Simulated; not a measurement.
**Property card for Zr**

Zr:
```yaml
crystal:
  lattice:
    - [3.14324, 0.00000, 0.00000]
    - [-1.57162, 2.72212, 0.00000]
    - [0.00000, 0.00000, 5.09235]
  atoms:
    - { symbol: Zr, position: [0.33333, 0.66667, 0.25000] }
    - { symbol: Zr, position: [0.66667, 0.33333, 0.75000] }
```

Space group P6_3/mmc (No. 194), hcp (Mg type); conventional cell a = b = 3.1432 Å, c = 5.0923 Å, α = β = 90.00°, γ = 120.00°.

Method: DFT-LDA with PAW potentials. Structure relaxed to zero pressure with the same functional. Other levels are named where they apply.

**Cell and energy**

```json
{
  "volume_per_atom": "21.79 Å³",
  "density": "6.95 g/cm³"
}
```

**Electronic structure**

```json
{
  "electronic_character": "metallic (no gap)",
  "Density of states at the Fermi level": "0.95 states/eV per atom (mean over ±0.08 eV)"
}
```

**Mechanics**

```json
{
  "Bulk modulus (Birch–Murnaghan fit)": "101 GPa",
  "Pressure derivative B′": "2.9",
  "Elastic constants (relaxed ions, GPa)": "C11 = 128, C12 = 89.7, C13 = 81.0, C33 = 175, C44 = 18.0",
  "mechanical_stability": "stable (all eigenvalues of C positive)",
  "hill_bulk_and_shear_moduli": "103 and 21.9 GPa",
  "Young's modulus": "61.5 GPa",
  "Poisson's ratio": "0.40",
  "debye_temperature_from_the_elastic_constants": "214 K"
}
```

**Phonons**

```json
{
  "highest_zone_centre_frequency": "172 cm^-1",
  "zone_centre_stability": "no imaginary mode at Γ"
}
```

Measured values beside these (the calculation is for a static lattice, so differences also hold thermal and zero-point effects unless the basis says static lattice):

| quantity | measured | LDA | basis and source |
|---|---|---|---|
| V (Å³/atom) | 23.18 | 21.79 | static lattice; 0 K; as given in K. Lejaeghere, V. Van Speybroeck, G. Van Oost et al., Critical reviews in solid state and materials sciences (2013), arXiv:1204.2733 |
| B₀ (GPa) | 95.9 | 101 | static lattice; 0 K; zero-point energy and finite temperature contributions removed; sources disagree; as given in Vázquez-Parga, Fernández-Martínez, Viñes, J. Chem. Theory Comput. (2023), doi:10.1021/acs.jctc.3c00612 |
| C11 (GPa) | 155 | 128 | 0 K or low temperature; 4 K; as given in Emmanuel Clouet, Physical Review B (2012), arXiv:1210.1082 |
| C12 (GPa) | 67.2 | 89.7 | 0 K or low temperature; 4 K; as given in Emmanuel Clouet, Physical Review B (2012), arXiv:1210.1082 |
| C13 (GPa) | 64.6 | 81.0 | 0 K or low temperature; 4 K; as given in Emmanuel Clouet, Physical Review B (2012), arXiv:1210.1082 |
| C33 (GPa) | 172 | 175 | 0 K or low temperature; 4 K; as given in Emmanuel Clouet, Physical Review B (2012), arXiv:1210.1082 |
| C44 (GPa) | 36.3 | 18.0 | 0 K or low temperature; 4 K; as given in Emmanuel Clouet, Physical Review B (2012), arXiv:1210.1082 |

Symmetry was held in the LDA relaxation. The run is not spin-polarised. As this level gives no gap, shear constants depend on the k-mesh and smearing (Fermi–Dirac, 0.1 eV here). As this level gives no gap, phonon frequencies hold no LO–TO term and depend on the k-mesh and smearing (Fermi–Dirac, 0.1 eV here). Axis ratios of metals converge slowly with the k-mesh, so a and c are less sure than the volume. Scalar-relativistic: spin–orbit coupling is off unless named, which matters more the heavier the elements.

Potentials: the earlier of the program's two PAW sets. The files were generated under PBE; for other functionals the program regenerates the frozen cores, and for LDA and PBEsol the local potential too.
